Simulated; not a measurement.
# CHB (triplet): correlated methods under varied settings at scale of all distances = 2.373

Aim: run CHB (triplet) at one geometry under a spread of methods and options, and see what each costs and gives.

Method: the settings change from run to run; program: unnamed code, Gaussian basis.

14 further runs of the same task are left out: 13 that didn't finish, 1 set aside as unsound or not needed.

## 1. The system

The geometry derives from a PBE0/def2-TZVP stationary point (not a proven minimum). All distances are scaled together.

3 atoms, charge 0, spin multiplicity 3.

Atoms are counted from 1 here; the program's logs count them from 0.

No contacts short enough for the rule that draws bonds.

## 2. HF/6-31G

in.yaml reads:

```yaml
crystal:
  periodic: [false, false, false]
  atoms:
    - {symbol: B, position_ang: [0.000000, 0.000000, 0.213734]}
    - {symbol: C, position_ang: [0.000000, 0.000000, -3.224551]}
    - {symbol: H, position_ang: [0.000000, 0.000000, 3.010817]}
basis:
  gaussian: {orbitals: 6-31G}
magnetization: {spin_polarized: false, initial_magnetization: 2}
hamiltonian: {xc: hf}
output: {orbitals: {seedname: orbitals}}
```

The run is started by

```
> dft run in.yaml --threads 1 --pin off --events-out ev --progress --plain --max-ram 2393MiB
```

The log of the run:

```text
Functional definition: HF
  name "HF"
  cite "Fock, Z. Phys. 61, 126 (1930) doi:10.1007/BF01340294"
  parent pbe
  exchange = exact_x
  correlation = 0
285 factors; integrals over basis functions are off by at most 2.3e-4 eV
mean field evaluation 1: about -1701.1131 eV, gradient 1.5e1 eV
mean field evaluation 2: about -1701.1136 eV, gradient 1.5e1 eV
mean field evaluation 4: about -1702.9009 eV, gradient 9.1e0 eV
mean field evaluation 8: about -1704.1137 eV, gradient 6.4e-1 eV
mean field evaluation 16: about -1704.1236 eV, gradient 7.9e-2 eV
mean field evaluation 32: about -1704.1721 eV, gradient 5.7e-6 eV
mean field evaluation 64: about -1700.4069 eV, gradient 3.9e0 eV
mean field evaluation 96: about -1703.5679 eV, gradient 1.6e0 eV
mean field evaluation 128: about -1703.5811 eV, gradient 4.9e-1 eV
mean field evaluation 160: about -1703.6186 eV, gradient 3.6e-1 eV
mean field evaluation 192: about -1703.2556 eV, gradient 2.9e-1 eV
mean field evaluation 224: about -1698.9615 eV, gradient 3.0e0 eV
mean field evaluation 256: about -1699.8527 eV, gradient 2.9e0 eV
mean field -1704.17211125 eV, -62.6271699589 hartree, gradient 2.3e-6 eV, S^2 2.000000; 12 other end points of the search recorded, 0 dependent functions left out
reference -1704.17211125 eV, -62.6271699589 hartree; 7, 5 occupied and 13, 15 virtual orbitals, 285 factors
Total energy: -1704.17211125 eV, -62.6271699589 hartree
```

Run time: 0.27 s. Hardware: 1 thread of Intel Xeon Platinum 8488C, shared host.

## 3. NEVPT2(2,4)/def2-SVP

in.yaml: that of step 2 with these lines changed.

```diff
@@ -7,5 +7,4 @@
 basis:
-  gaussian: {orbitals: 6-31G}
+  gaussian: {orbitals: def2-SVP}
 magnetization: {spin_polarized: false, initial_magnetization: 2}
-hamiltonian: {xc: hf}
-output: {orbitals: {seedname: orbitals}}
+correlation: {method: sc_nevpt2, electrons: outside_noble_gas, active_space: {window: {electrons: 2, orbitals: 4}, states: [{multiplicity: 3, weights: [1, 1, 1]}], root: 2}}
```

Launched as before.

The log of the run, shortened:

```text
Functional definition: HF
  name "HF"
  cite "Fock, Z. Phys. 61, 126 (1930) doi:10.1007/BF01340294"
  parent pbe
[...]
546 factors; integrals over basis functions are off by at most 2.5e-7 eV
[...]
mean field -1702.69792148 eV, -62.5729944843 hartree, gradient 1.3e-6 eV, S^2 2.000000; 18 other end points of the search recorded, 0 dependent functions left out
reference -1702.69792148 eV, -62.5729944843 hartree; 7, 5 occupied and 26, 28 virtual orbitals, 546 factors
state -1702.69293796 eV, -62.5728113433 hartree
state -1702.64568147 eV, -62.5710746992 hartree
state -1702.64567858 eV, -62.5710745932 hartree
state -1702.69293796 eV, -62.5728113433 hartree; corrected -1706.25179424 eV, -62.7035968995 hartree
state -1702.64568147 eV, -62.5710746992 hartree; corrected -1706.19772939 eV, -62.7016100528 hartree
state -1702.64567858 eV, -62.5710745932 hartree; corrected -1706.15486904 eV, -62.7000349639 hartree
state -1702.07922527 eV, -62.5502578179 hartree
[...]
state -1702.64568147 eV, -62.5710746992 hartree; corrected -1706.19772939 eV, -62.7016100528 hartree
state -1702.64567858 eV, -62.5710745932 hartree; corrected -1706.15486904 eV, -62.7000349639 hartree
state -1701.11253077 eV, -62.5147324502 hartree
state -1701.11253077 eV, -62.5147324502 hartree
state -1699.39187123 eV, -62.4514993786 hartree
state -1701.11253077 eV, -62.5147324502 hartree; corrected -1705.23037255 eV, -62.6660603445 hartree
state -1701.11253077 eV, -62.5147324502 hartree; corrected -1705.23037255 eV, -62.6660603445 hartree
state -1699.39187123 eV, -62.4514993786 hartree; corrected -1703.81097701 eV, -62.6138985204 hartree
state -1702.69293796 eV, -62.5728113433 hartree; corrected -1706.25179424 eV, -62.7035968995 hartree
state -1702.64568147 eV, -62.5710746992 hartree; corrected -1706.19772939 eV, -62.7016100528 hartree
state -1702.64567858 eV, -62.5710745932 hartree; corrected -1706.15486904 eV, -62.7000349639 hartree
WARN: 1 active orbitals are nearly empty or full. The corrections depend on them more than the energy does, and are more stable in an active space without them
Total energy: -1706.15486904 eV, -62.7000349639 hartree
```

Wall time 2.2 s (1 thread of Intel Xeon Platinum 8488C, shared host).

From the report: 4 determinants; active occupations (of the averaged states) 0.67, 0.67, 0.67, 0.00. The report marks this result as in doubt.

## 4. MP2 on UHF/cc-pVDZ

in.yaml reads:

```yaml
crystal:
  periodic: [false, false, false]
  atoms:
    - {symbol: B, position_ang: [0.000000, 0.000000, 0.213734]}
    - {symbol: C, position_ang: [0.000000, 0.000000, -3.224551]}
    - {symbol: H, position_ang: [0.000000, 0.000000, 3.010817]}
basis:
  gaussian: {orbitals: cc-pVDZ}
magnetization: {spin_polarized: true, initial_magnetization: 2}
correlation: {method: mp2, electrons: outside_noble_gas}
output: {forces: true}
```

Launched as before.

The log of the run, shortened:

```text
Functional definition: HF
  name "HF"
  cite "Fock, Z. Phys. 61, 126 (1930) doi:10.1007/BF01340294"
  parent pbe
[...]
308 factors; integrals over basis functions are off by at most 5.1e-4 eV
[...]
mean field -1706.70786044 eV, -62.7203570232 hartree, gradient 1.8e-6 eV, S^2 2.940921; 29 other end points of the search recorded, 0 dependent functions left out
2 core orbitals not correlated: weight in the atoms' cores, before any rotation towards them, 1.000 or more for the frozen orbitals, at most 0.000 for the correlated occupied ones
reference -1706.70786044 eV, -62.7203570232 hartree; 5, 3 occupied and 26, 28 virtual orbitals, 308 factors
second order -2.47806317 eV of doubles, -0.00000000 eV of singles
[...]
Total energy: -1709.18592361 eV, -62.8114241650 hartree
Atom 0 at     0.000000     0.000000     0.213734 Å, force     0.000000     0.000000     0.072729 eV/Å
Atom 1 at     0.000000     0.000000    -3.224551 Å, force    -0.000000    -0.000000     0.181426 eV/Å
Atom 2 at     0.000000     0.000000     3.010817 Å, force    -0.000000    -0.000000    -0.254156 eV/Å
Dipole moment:     0.000000     0.000000     0.033193 e Å
```

Wall time 1.2 s (1 thread of Intel Xeon Platinum 8488C, shared host).

From the report: ⟨S²⟩ of the determinant 2.941 (pure triplet: 2.00). The determinant is far from a pure spin state, so its energy mixes those of several spin states (harmless only where they are near-degenerate, as at dissociation).

## 5. NEVPT2(2,5)/6-31G

in.yaml reads:

```yaml
crystal:
  periodic: [false, false, false]
  atoms:
    - {symbol: B, position_ang: [0.000000, 0.000000, 0.213734]}
    - {symbol: C, position_ang: [0.000000, 0.000000, -3.224551]}
    - {symbol: H, position_ang: [0.000000, 0.000000, 3.010817]}
basis:
  gaussian: {orbitals: 6-31G}
magnetization: {spin_polarized: false, initial_magnetization: 2}
correlation: {method: sc_nevpt2, electrons: valence, active_space: {window: {electrons: 2, orbitals: 5}, states: [{multiplicity: 3, weights: [1, 1, 1]}], root: 1}}
```

Same command.

The log of the run, shortened:

```text
Functional definition: HF
  name "HF"
  cite "Fock, Z. Phys. 61, 126 (1930) doi:10.1007/BF01340294"
  parent pbe
[...]
437 factors; integrals over basis functions are off by at most 9.9e-8 eV
[...]
mean field -1704.17208816 eV, -62.6271691105 hartree, gradient 3.5e-6 eV, S^2 2.000000; 18 other end points of the search recorded, 0 dependent functions left out
reference -1704.17208816 eV, -62.6271691105 hartree; 7, 5 occupied and 13, 15 virtual orbitals, 437 factors
state -1704.21549352 eV, -62.6287642283 hartree
state -1704.16789689 eV, -62.6270150842 hartree
state -1704.11772289 eV, -62.6251712238 hartree
state -1704.21549352 eV, -62.6287642283 hartree; corrected -1706.39686470 eV, -62.7089281403 hartree
state -1704.16789689 eV, -62.6270150842 hartree; corrected -1706.41433407 eV, -62.7095701278 hartree
state -1704.11772289 eV, -62.6251712238 hartree; corrected -1706.35180191 eV, -62.7072721134 hartree
state -1703.58324999 eV, -62.6055297069 hartree
state -1703.55246269 eV, -62.6043982947 hartree
state -1703.48241575 eV, -62.6018241171 hartree
state -1703.58324999 eV, -62.6055297069 hartree; corrected -1705.08915214 eV, -62.6608705904 hartree
state -1703.55246269 eV, -62.6043982947 hartree; corrected -1705.05782616 eV, -62.6597193816 hartree
state -1703.48241575 eV, -62.6018241171 hartree; corrected -1705.04139706 eV, -62.6591156234 hartree
state -1704.21549352 eV, -62.6287642283 hartree; corrected -1706.39686470 eV, -62.7089281403 hartree
state -1704.16789689 eV, -62.6270150842 hartree; corrected -1706.41433407 eV, -62.7095701278 hartree
state -1704.11772289 eV, -62.6251712238 hartree; corrected -1706.35180191 eV, -62.7072721134 hartree
Total energy: -1706.41433407 eV, -62.7095701278 hartree
```

It took 2.4 s on 1 thread of Intel Xeon Platinum 8488C, shared host.

From the report: 12 determinants; active occupations (of the averaged states) 0.67, 0.67, 0.67, 0.00, 0.00.

## 6. BCCD(T) on ROHF/def2-SVPD

in.yaml reads:

```yaml
crystal:
  periodic: [false, false, false]
  atoms:
    - {symbol: B, position_ang: [0.000000, 0.000000, 0.213734]}
    - {symbol: C, position_ang: [0.000000, 0.000000, -3.224551]}
    - {symbol: H, position_ang: [0.000000, 0.000000, 3.010817]}
basis:
  gaussian: {orbitals: def2-SVPD}
magnetization: {spin_polarized: false, initial_magnetization: 2}
correlation: {method: bccd_t, electrons: outside_noble_gas}
scf: {lower_state_search: full}
```

The command is unchanged.

The log of the run, shortened:

```text
Functional definition: HF
  name "HF"
  cite "Fock, Z. Phys. 61, 126 (1930) doi:10.1007/BF01340294"
  parent pbe
[...]
480 factors; integrals over basis functions are off by at most 5.9e-4 eV
[...]
mean field -1702.76868059 eV, -62.5755948335 hartree, gradient 1.5e-6 eV, S^2 2.000000; 26 other end points of the search recorded, 0 dependent functions left out
[...]
determinant -1702.76868059 eV, -62.5755948335 hartree, with singles and doubles -1708.66159359 eV, -62.7921553920 hartree
determinant -1702.72903563 eV, -62.5741379080 hartree, with singles and doubles -1708.59442686 eV, -62.7896870601 hartree
determinant -1702.17379185 eV, -62.5537330755 hartree, with singles and doubles -1706.72187850 eV, -62.7208721771 hartree
determinant -1702.10928792 eV, -62.5513625998 hartree, with singles and doubles -1706.66739835 eV, -62.7188700687 hartree
[...]
determinant -1700.91125551 eV, -62.5073357211 hartree, with singles and doubles -1708.52522561 eV, -62.7871439612 hartree
determinant -1700.91125551 eV, -62.5073357211 hartree, with singles and doubles -1708.57112313 eV, -62.7888306640 hartree
unrestricted determinant -1704.82709663 eV, -62.6512402278 hartree, S^2 2.9481
2 core orbitals not correlated: weight in the atoms' cores, before any rotation towards them, 1.000 or more for the frozen orbitals, at most 0.000 for the correlated occupied ones
reference -1702.76868059 eV, -62.5755948335 hartree; 5, 3 occupied and 41, 43 virtual orbitals, 480 factors
second order -3.76012447 eV of doubles, -0.08659807 eV of singles
cycle   1  -5.91905935 eV  change   -2.3e-2 eV  update   1.1e-1
[...]
cycle  32  -5.87852855 eV  change   -5.9e-6 eV  update   4.7e-6
perturbative correction -0.24854903 eV, -0.0091340083 hartree
WARN: these amplitudes may be one of several solutions (largest doubles amplitude 0.39, level shift 2.18 eV)
Total energy: -1708.89575816 eV, -62.8007607814 hartree
```

Run time: 15 s. Hardware: 1 thread of Intel Xeon Platinum 8488C, shared host.

From the report: correlation -6.1271 eV; largest double amplitude 0.39. The report flags that the cluster equations may have other roots.

## 7. CASSCF(2,3)/cc-pVDZ

in.yaml: that of step 6 with these lines changed.

```diff
@@ -7,5 +7,5 @@
 basis:
-  gaussian: {orbitals: def2-SVPD}
+  gaussian: {orbitals: cc-pVDZ}
 magnetization: {spin_polarized: false, initial_magnetization: 2}
-correlation: {method: bccd_t, electrons: outside_noble_gas}
-scf: {lower_state_search: full}
+correlation: {active_space: {window: {electrons: 2, orbitals: 3}}}
+output: {forces: true}
```

Launched as before.

The log of the run, shortened:

```text
Functional definition: HF
  name "HF"
  cite "Fock, Z. Phys. 61, 126 (1930) doi:10.1007/BF01340294"
  parent pbe
[...]
308 factors; integrals over basis functions are off by at most 5.1e-4 eV
[...]
mean field -1704.66274111 eV, -62.6452002739 hartree, gradient 1.3e-6 eV, S^2 2.000000; 18 other end points of the search recorded, 0 dependent functions left out
reference -1704.66274111 eV, -62.6452002739 hartree; 7, 5 occupied and 26, 28 virtual orbitals, 308 factors
state -1704.66274111 eV, -62.6452002739 hartree
[...]
Total energy: -1704.66274111 eV, -62.6452002739 hartree
Atom 0 at     0.000000     0.000000     0.213734 Å, force    -0.000000     0.000000     2.291273 eV/Å
Atom 1 at     0.000000     0.000000    -3.224551 Å, force     0.000000    -0.000000     0.009418 eV/Å
Atom 2 at     0.000000     0.000000     3.010817 Å, force     0.000000    -0.000000    -2.300691 eV/Å
Dipole moment:     0.000000    -0.000000    -0.739969 e Å
```

Run time: 1.2 s. Hardware: 1 thread of Intel Xeon Platinum 8488C, shared host.

From the report: 9 determinants; active occupations 1.00, 1.00, 0.00. With so small a space the active step adds no correlation: the energy is the mean field's.

## 8. CCSDT(Q)/B on UHF/6-31G

in.yaml reads:

```yaml
crystal:
  periodic: [false, false, false]
  atoms:
    - {symbol: B, position_ang: [0.000000, 0.000000, 0.213734]}
    - {symbol: C, position_ang: [0.000000, 0.000000, -3.224551]}
    - {symbol: H, position_ang: [0.000000, 0.000000, 3.010817]}
basis:
  gaussian: {orbitals: 6-31G}
magnetization: {spin_polarized: true, initial_magnetization: 2}
correlation: {method: ccsdt_q_b, electrons: outside_noble_gas}
output: {forces: true}
```

Launched as before.

The log of the run, shortened:

```text
Functional definition: HF
  name "HF"
  cite "Fock, Z. Phys. 61, 126 (1930) doi:10.1007/BF01340294"
  parent pbe
[...]
437 factors; integrals over basis functions are off by at most 9.9e-8 eV
[...]
mean field -1706.19787845 eV, -62.7016155305 hartree, gradient 2.5e-6 eV, S^2 2.929751; 47 other end points of the search recorded, 0 dependent functions left out
determinant -1706.19787845 eV, -62.7016155305 hartree, with singles and doubles -1708.45800260 eV, -62.7846735610 hartree
determinant -1706.16653886 eV, -62.7004638219 hartree, with singles and doubles -1708.41495319 eV, -62.7830915245 hartree
determinant -1706.09138004 eV, -62.6977017864 hartree, with singles and doubles -1708.36607771 eV, -62.7812953838 hartree
determinant -1706.03045697 eV, -62.6954629048 hartree, with singles and doubles -1708.20148476 eV, -62.7752467044 hartree
[...]
determinant -1704.20215575 eV, -62.6282740742 hartree, with singles and doubles -1708.56191318 eV, -62.7884922046 hartree
2 core orbitals not correlated: weight in the atoms' cores, before any rotation towards them, 1.000 or more for the frozen orbitals, at most 0.000 for the correlated occupied ones
reference -1706.19787845 eV, -62.7016155305 hartree; 5, 3 occupied and 13, 15 virtual orbitals, 437 factors
second order -1.31758573 eV of doubles, -0.00000000 eV of singles
cycle   1  -1.81758844 eV  change   -5.0e-1 eV  update   7.8e-2
[...]
cycle  17  -2.49974136 eV  change   -2.0e-8 eV  update   5.1e-8
perturbative correction -0.00463040 eV, -0.0001701640 hartree
[...]
Total energy: -1708.70225021 eV, -62.7936494952 hartree
Atom 0 at     0.000000     0.000000     0.213734 Å, force     0.000000    -0.000000     0.596427 eV/Å
Atom 1 at     0.000000     0.000000    -3.224551 Å, force    -0.000000     0.000000     0.197726 eV/Å
Atom 2 at     0.000000     0.000000     3.010817 Å, force    -0.000000     0.000000    -0.794153 eV/Å
Dipole moment:     0.000000    -0.000000    -0.057458 e Å
```

It took 24 s on 1 thread of Intel Xeon Platinum 8488C, shared host.

From the report: ⟨S²⟩ of the determinant 2.930 (pure triplet: 2.00); correlation -2.5044 eV; T1 0.086; largest double amplitude 0.41. The determinant is far from a pure spin state, so its energy mixes those of several spin states (harmless only where they are near-degenerate, as at dissociation).

[end of part 1 of 2]
